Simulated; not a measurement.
Task: ZrSe$_{2}$ (CdI2 type, P-3m1) is relaxed with the unnamed program at the PBE level (PAW). What lattice parameters of the conventional cell result?

Result: a = 3.801 Å, c = 6.890 Å.

Task: Give the free coordinates with the occupied sites.

Result: In one choice of origin and axes:

| atom | site | symmetry | x | y | z |
|---|---|---|---|---|---|
| Zr | 1a | -3m. | 0.0000 | 0.0000 | 0.0000 |
| Se | 2d | 3m. | 0.3333 | 0.6667 | 0.2296 |

Task: Is it a metal or does it have a gap at this level?

Result: A gap of 0.41 eV, indirect.

Measured, for comparison: gap (eV) 1.18 [fundamental, indirect; temperature not stated; sources disagree; as given in Miłosz Rybak, Tomasz Woźniak, Magdalena Birowska et al., Nanomaterials (2022), arXiv:2210.12074] against 0.41 (no spin–orbit coupling); a (Å) 3.770 [temperature not stated; as given in Torbjörn Björkman, The Journal of Chemical Physics (2014), arXiv:1406.2436] against 3.801; c (Å) 6.122 [temperature not stated; as given in Torbjörn Björkman, The Journal of Chemical Physics (2014), arXiv:1406.2436] against 6.890. The calculation is for a static lattice.

Symmetry was held in the PBE relaxation. No spin polarisation was allowed. A crystal of weakly bound layers computed without a dispersion correction: the cell and the soft elastic constants depend strongly on that. Spin–orbit coupling is left out wherever it is not named.

Potentials: the earlier of the program's two PAW sets.
